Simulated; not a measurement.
AlAs (zinc blende, space group No. 216), DFT-PBE with PAW potentials, all energies at zero smearing, with the estimated change up to a 700 eV cutoff added, with one set of potentials and settings (totals compare only within such a set). Cell of 2 atoms (1 As, 1 Al): -5394.615 eV.

| element | reference phase | E (eV/atom) |
|---|---|---|
| As | R-3m, 2 atoms in the cell | -4856.1377 |
| Al | Fm-3m, 1 atoms in the cell | -537.5049 |

Formation energy per atom, worked out: (-5394.615 − 1×(-4856.1377) − 1×(-537.5049))/2 = -0.486 eV/atom (-47 kJ per mol of atoms), at 0 K, without zero-point energy or fitted corrections.

Measured, for comparison: ΔH_f (eV/atom) -0.61 [room temperature; 298 K; as given in Yubo Zhang, Daniil A. Kitchaev, Julia Yang et al., npj Computational Materials (2018), doi:10.1038/s41524-018-0065-z] against -0.49. The calculation is for a static lattice.

Space group F-43m (zinc blende). Symmetry was held in the PBE relaxation; phonons on a q-mesh show no instability. The references are the lowest solids computed at this level, not always the standard phases.

Potentials: the later of the program's two PAW sets.
